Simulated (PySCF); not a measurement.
H₃N, charge -1, doublet, at the geometry of the source list (a state made from the parent by changing its charge; the spin is typed, not shown lowest); B3LYP/6-31G* (PySCF).

Input for PySCF:
```python
from pyscf import gto, scf, dft

mol = gto.Mole()
mol.atom = '''
    N     0.000900   -0.003900    0.275900
    H    -0.581200   -0.742400   -0.100500
    H    -0.353900    0.876100   -0.078500
    H     0.934200   -0.129900   -0.096900
'''
mol.basis = '6-31g*'
mol.charge = -1
mol.spin = 1
mol.verbose = 4
mol.build()

mf = dft.UKS(mol)
mf.xc = 'b3lyp'
mf.diis = False
mf.max_cycle = 100
mf.kernel()
mf.analyze()
```

Output, abridged:

```
PySCF version 2.14.0

[INPUT] verbose = 4
[INPUT] num. atoms = 4
[INPUT] num. electrons = 11
[INPUT] charge = -1
[INPUT] spin (= nelec alpha-beta = 2S) = 1
[INPUT] symmetry False subgroup None
[INPUT] Mole.unit = angstrom
[INPUT] Symbol           X                Y                Z      unit          X                Y                Z       unit  Magmom
[...]
nuclear repulsion = 11.9428298737218
number of shells = 12
number of NR pGTOs = 39
number of NR cGTOs = 20
basis = 6-31g*
ecp = {}

******** <class 'pyscf.dft.uks.UKS'> ********
method = UKS
initial guess = minao
damping factor = 0
level_shift factor = 0
DIIS disabled
SCF conv_tol = 1e-09
SCF conv_tol_grad = None
SCF max_cycles = 100
direct_scf = True
direct_scf_tol = 1e-13
number electrons alpha = 6  beta = 5
XC library pyscf.dft.libxc version 7.1.2
    S. Lehtola, C. Steigemann, M. J. T. Oliveira, and M. A. L. Marques,  SoftwareX 7, 1–5 (2018)
XC functionals = b3lyp
    P. J. Stephens, F. J. Devlin, C. F. Chabalowski, and M. J. Frisch,  J. Phys. Chem. 98, 11623 (1994)
radial grids:
    Treutler-Ahlrichs [JCP 102, 346 (1995); DOI:10.1063/1.469408] (M4) radial grids

becke partition: Becke, JCP 88, 2547 (1988); DOI:10.1063/1.454033
pruning grids: <function nwchem_prune>
grids dens level: 3
symmetrized grids: False
atomic radii adjust function: <function treutler_atomic_radii_adjust>
small_rho_cutoff = 0
Set gradient conv threshold to 3.16228e-05
tot grids = 43328
init E= -56.4432452108002

cycle= 1 E= -56.2974086217188  delta_E= 0.146  |g|= 0.397  |ddm|= 5.08
cycle= 2 E= -56.2333963176549  delta_E= 0.064  |g|= 0.55  |ddm|= 1.92
cycle= 3 E= -56.1142796040533  delta_E= 0.119  |g|= 0.779  |ddm|= 2.15
cycle= 4 E= -55.8922656679457  delta_E= 0.222  |g|= 0.987  |ddm|= 3.01
cycle= 5 E= -55.563142342155  delta_E= 0.329  |g|= 1.36  |ddm|= 4.02
cycle= 6 E= -55.0019001331575  delta_E= 0.561  |g|= 1.53  |ddm|= 5.75
cycle= 7 E= -54.494133934342  delta_E= 0.508  |g|= 1.96  |ddm|= 7.07
cycle= 8 E= -53.6165222040072  delta_E= 0.878  |g|=  1.9  |ddm|= 11.8
cycle= 9 E= -53.3890429019255  delta_E= 0.227  |g|= 2.31  |ddm|= 12.7
cycle= 10 E= -52.7980437760514  delta_E= 0.591  |g|= 2.05  |ddm|= 14.4
cycle= 11 E= -52.7459545389134  delta_E= 0.0521  |g|= 2.41  |ddm|=   15
cycle= 12 E= -52.3477954815041  delta_E= 0.398  |g|= 2.11  |ddm|= 15.6
cycle= 13 E= -52.5371154754191  delta_E= -0.189  |g|= 2.45  |ddm|= 15.5
cycle= 14 E= -52.181405641573  delta_E= 0.356  |g|= 2.14  |ddm|= 15.4
cycle= 15 E= -52.4612602202996  delta_E= -0.28  |g|= 2.46  |ddm|= 15.5
cycle= 16 E= -52.1254366076799  delta_E= 0.336  |g|= 2.15  |ddm|= 15.4
cycle= 17 E= -52.4393619616157  delta_E= -0.314  |g|= 2.46  |ddm|= 15.4
cycle= 18 E= -52.111170238462  delta_E= 0.328  |g|= 2.15  |ddm|= 15.4
cycle= 19 E= -52.4338108977434  delta_E= -0.323  |g|= 2.46  |ddm|= 15.4
cycle= 20 E= -52.1078120905784  delta_E= 0.326  |g|= 2.15  |ddm|= 15.4
cycle= 21 E= -52.4324859325212  delta_E= -0.325  |g|= 2.46  |ddm|= 15.4
cycle= 22 E= -52.1070415555328  delta_E= 0.325  |g|= 2.15  |ddm|= 15.4
cycle= 23 E= -52.4321783264172  delta_E= -0.325  |g|= 2.46  |ddm|= 15.4
cycle= 24 E= -52.106867110567  delta_E= 0.325  |g|= 2.15  |ddm|= 15.4
cycle= 25 E= -52.4321080964962  delta_E= -0.325  |g|= 2.46  |ddm|= 15.4
cycle= 26 E= -52.1068279676106  delta_E= 0.325  |g|= 2.15  |ddm|= 15.4
cycle= 27 E= -52.4320922432389  delta_E= -0.325  |g|= 2.46  |ddm|= 15.4
cycle= 28 E= -52.1068192408288  delta_E= 0.325  |g|= 2.15  |ddm|= 15.4
cycle= 29 E= -52.4320886933889  delta_E= -0.325  |g|= 2.46  |ddm|= 15.4
cycle= 30 E= -52.1068173044321  delta_E= 0.325  |g|= 2.15  |ddm|= 15.4
cycle= 31 E= -52.4320879031148  delta_E= -0.325  |g|= 2.46  |ddm|= 15.4
cycle= 32 E= -52.1068168762476  delta_E= 0.325  |g|= 2.15  |ddm|= 15.4
cycle= 33 E= -52.4320877279067  delta_E= -0.325  |g|= 2.46  |ddm|= 15.4
cycle= 34 E= -52.1068167817935  delta_E= 0.325  |g|= 2.15  |ddm|= 15.4
cycle= 35 E= -52.4320876891686  delta_E= -0.325  |g|= 2.46  |ddm|= 15.4
cycle= 36 E= -52.1068167609879  delta_E= 0.325  |g|= 2.15  |ddm|= 15.4
cycle= 37 E= -52.4320876806167  delta_E= -0.325  |g|= 2.46  |ddm|= 15.4
cycle= 38 E= -52.1068167564071  delta_E= 0.325  |g|= 2.15  |ddm|= 15.4
cycle= 39 E= -52.4320876787289  delta_E= -0.325  |g|= 2.46  |ddm|= 15.4
cycle= 40 E= -52.1068167553979  delta_E= 0.325  |g|= 2.15  |ddm|= 15.4
cycle= 41 E= -52.4320876783117  delta_E= -0.325  |g|= 2.46  |ddm|= 15.4
cycle= 42 E= -52.106816755175  delta_E= 0.325  |g|= 2.15  |ddm|= 15.4
cycle= 43 E= -52.432087678219  delta_E= -0.325  |g|= 2.46  |ddm|= 15.4
cycle= 44 E= -52.1068167551256  delta_E= 0.325  |g|= 2.15  |ddm|= 15.4
cycle= 45 E= -52.4320876781983  delta_E= -0.325  |g|= 2.46  |ddm|= 15.4
cycle= 46 E= -52.1068167551142  delta_E= 0.325  |g|= 2.15  |ddm|= 15.4
cycle= 47 E= -52.4320876781938  delta_E= -0.325  |g|= 2.46  |ddm|= 15.4
cycle= 48 E= -52.106816755112  delta_E= 0.325  |g|= 2.15  |ddm|= 15.4
cycle= 49 E= -52.4320876781925  delta_E= -0.325  |g|= 2.46  |ddm|= 15.4
cycle= 50 E= -52.1068167551114  delta_E= 0.325  |g|= 2.15  |ddm|= 15.4
cycle= 51 E= -52.4320876781924  delta_E= -0.325  |g|= 2.46  |ddm|= 15.4
cycle= 52 E= -52.1068167551114  delta_E= 0.325  |g|= 2.15  |ddm|= 15.4
cycle= 53 E= -52.4320876781922  delta_E= -0.325  |g|= 2.46  |ddm|= 15.4
cycle= 54 E= -52.1068167551112  delta_E= 0.325  |g|= 2.15  |ddm|= 15.4
cycle= 55 E= -52.4320876781921  delta_E= -0.325  |g|= 2.46  |ddm|= 15.4
cycle= 56 E= -52.1068167551114  delta_E= 0.325  |g|= 2.15  |ddm|= 15.4
cycle= 57 E= -52.4320876781922  delta_E= -0.325  |g|= 2.46  |ddm|= 15.4
cycle= 58 E= -52.1068167551112  delta_E= 0.325  |g|= 2.15  |ddm|= 15.4
cycle= 59 E= -52.4320876781921  delta_E= -0.325  |g|= 2.46  |ddm|= 15.4
cycle= 60 E= -52.1068167551112  delta_E= 0.325  |g|= 2.15  |ddm|= 15.4
cycle= 61 E= -52.4320876781922  delta_E= -0.325  |g|= 2.46  |ddm|= 15.4
cycle= 62 E= -52.1068167551112  delta_E= 0.325  |g|= 2.15  |ddm|= 15.4
cycle= 63 E= -52.4320876781922  delta_E= -0.325  |g|= 2.46  |ddm|= 15.4
cycle= 64 E= -52.1068167551113  delta_E= 0.325  |g|= 2.15  |ddm|= 15.4
cycle= 65 E= -52.4320876781922  delta_E= -0.325  |g|= 2.46  |ddm|= 15.4
cycle= 66 E= -52.1068167551112  delta_E= 0.325  |g|= 2.15  |ddm|= 15.4
cycle= 67 E= -52.4320876781922  delta_E= -0.325  |g|= 2.46  |ddm|= 15.4
cycle= 68 E= -52.1068167551113  delta_E= 0.325  |g|= 2.15  |ddm|= 15.4
cycle= 69 E= -52.4320876781922  delta_E= -0.325  |g|= 2.46  |ddm|= 15.4
cycle= 70 E= -52.1068167551113  delta_E= 0.325  |g|= 2.15  |ddm|= 15.4
cycle= 71 E= -52.4320876781923  delta_E= -0.325  |g|= 2.46  |ddm|= 15.4
cycle= 72 E= -52.1068167551113  delta_E= 0.325  |g|= 2.15  |ddm|= 15.4
cycle= 73 E= -52.4320876781923  delta_E= -0.325  |g|= 2.46  |ddm|= 15.4
cycle= 74 E= -52.1068167551113  delta_E= 0.325  |g|= 2.15  |ddm|= 15.4
cycle= 75 E= -52.4320876781922  delta_E= -0.325  |g|= 2.46  |ddm|= 15.4
cycle= 76 E= -52.1068167551112  delta_E= 0.325  |g|= 2.15  |ddm|= 15.4
cycle= 77 E= -52.4320876781922  delta_E= -0.325  |g|= 2.46  |ddm|= 15.4
cycle= 78 E= -52.1068167551112  delta_E= 0.325  |g|= 2.15  |ddm|= 15.4
cycle= 79 E= -52.4320876781922  delta_E= -0.325  |g|= 2.46  |ddm|= 15.4
cycle= 80 E= -52.1068167551113  delta_E= 0.325  |g|= 2.15  |ddm|= 15.4
cycle= 81 E= -52.4320876781922  delta_E= -0.325  |g|= 2.46  |ddm|= 15.4
cycle= 82 E= -52.1068167551112  delta_E= 0.325  |g|= 2.15  |ddm|= 15.4
cycle= 83 E= -52.4320876781922  delta_E= -0.325  |g|= 2.46  |ddm|= 15.4
cycle= 84 E= -52.1068167551112  delta_E= 0.325  |g|= 2.15  |ddm|= 15.4
cycle= 85 E= -52.4320876781922  delta_E= -0.325  |g|= 2.46  |ddm|= 15.4
cycle= 86 E= -52.1068167551113  delta_E= 0.325  |g|= 2.15  |ddm|= 15.4
cycle= 87 E= -52.4320876781923  delta_E= -0.325  |g|= 2.46  |ddm|= 15.4
cycle= 88 E= -52.1068167551112  delta_E= 0.325  |g|= 2.15  |ddm|= 15.4
cycle= 89 E= -52.4320876781922  delta_E= -0.325  |g|= 2.46  |ddm|= 15.4
cycle= 90 E= -52.1068167551112  delta_E= 0.325  |g|= 2.15  |ddm|= 15.4
cycle= 91 E= -52.4320876781922  delta_E= -0.325  |g|= 2.46  |ddm|= 15.4
cycle= 92 E= -52.1068167551112  delta_E= 0.325  |g|= 2.15  |ddm|= 15.4
cycle= 93 E= -52.4320876781922  delta_E= -0.325  |g|= 2.46  |ddm|= 15.4
cycle= 94 E= -52.1068167551112  delta_E= 0.325  |g|= 2.15  |ddm|= 15.4
cycle= 95 E= -52.4320876781923  delta_E= -0.325  |g|= 2.46  |ddm|= 15.4
cycle= 96 E= -52.1068167551112  delta_E= 0.325  |g|= 2.15  |ddm|= 15.4
cycle= 97 E= -52.4320876781922  delta_E= -0.325  |g|= 2.46  |ddm|= 15.4
cycle= 98 E= -52.1068167551112  delta_E= 0.325  |g|= 2.15  |ddm|= 15.4
cycle= 99 E= -52.4320876781923  delta_E= -0.325  |g|= 2.46  |ddm|= 15.4
cycle= 100 E= -52.1068167551112  delta_E= 0.325  |g|= 2.15  |ddm|= 15.4
SCF not converged.
SCF energy = -52.1068167551112 after 100 cycles  <S^2> = 0.7592388  2S+1 = 2.0092176
**** SCF Summaries ****
Total Energy =                         -52.106816755111183
Nuclear Repulsion Energy =              11.942829873721806
One-electron Energy =                  -87.180032950424106
Two-electron Energy =                   23.130386321591111
Two-electron Coulomb Energy =           30.143559877131722
DFT Exchange-Correlation Energy =       -7.013173555540610
**** MO energy ****
                             alpha | beta                alpha | beta
[...]
To work with the spin densities directly, `use mulliken_meta_spin()` only printing them here.

 ** Mulliken spin pop alpha/beta on meta-lowdin orthogonal AOs **
 ** Mulliken Spin Density (per AO)  **
spin_pop of  0 N 1s       -0.00000
spin_pop of  0 N 2s        0.06832
spin_pop of  0 N 3s        0.01402
spin_pop of  0 N 2px       0.00863
spin_pop of  0 N 2py       0.00913
spin_pop of  0 N 2pz       0.55781
spin_pop of  0 N 3px       0.00980
spin_pop of  0 N 3py       0.01361
spin_pop of  0 N 3pz       0.28869
spin_pop of  0 N 3dxy     -0.00087
spin_pop of  0 N 3dyz     -0.00007
spin_pop of  0 N 3dz^2     0.00179
spin_pop of  0 N 3dxz     -0.00008
spin_pop of  0 N 3dx2-y2   -0.00010
spin_pop of  1 H 1s        0.06604
spin_pop of  1 H 2s       -0.02742
spin_pop of  2 H 1s        0.00091
spin_pop of  2 H 2s       -0.00556
spin_pop of  3 H 1s        0.00091
spin_pop of  3 H 2s       -0.00556
 ** Mulliken Spin Density (per atom)  **
spin density of  0 N =      0.97067
spin density of  1 H =      0.03862
spin density of  2 H =     -0.00465
spin density of  3 H =     -0.00465
 ** Mulliken pop alpha/beta on meta-lowdin orthogonal AOs **
 ** Mulliken pop       alpha | beta **
[...]
In total             6.00000 | 5.00000
 ** Mulliken atomic charges   ( Nelec_alpha | Nelec_beta ) **
charge of  0N =      2.28321  (     2.84373      1.87306 )
charge of  1H =     -0.88493  (     0.96178      0.92315 )
charge of  2H =     -1.19913  (     1.09724      1.10189 )
charge of  3H =     -1.19915  (     1.09725      1.10190 )

WARN: System has nonzero charge -1; the dipole moment is origin-dependent.
Location of origin: [0. 0. 0.]

Dipole moment(X, Y, Z, Debye): -2.83228, -3.78451,  8.67303
```

The run did not converge; its last values are not results.
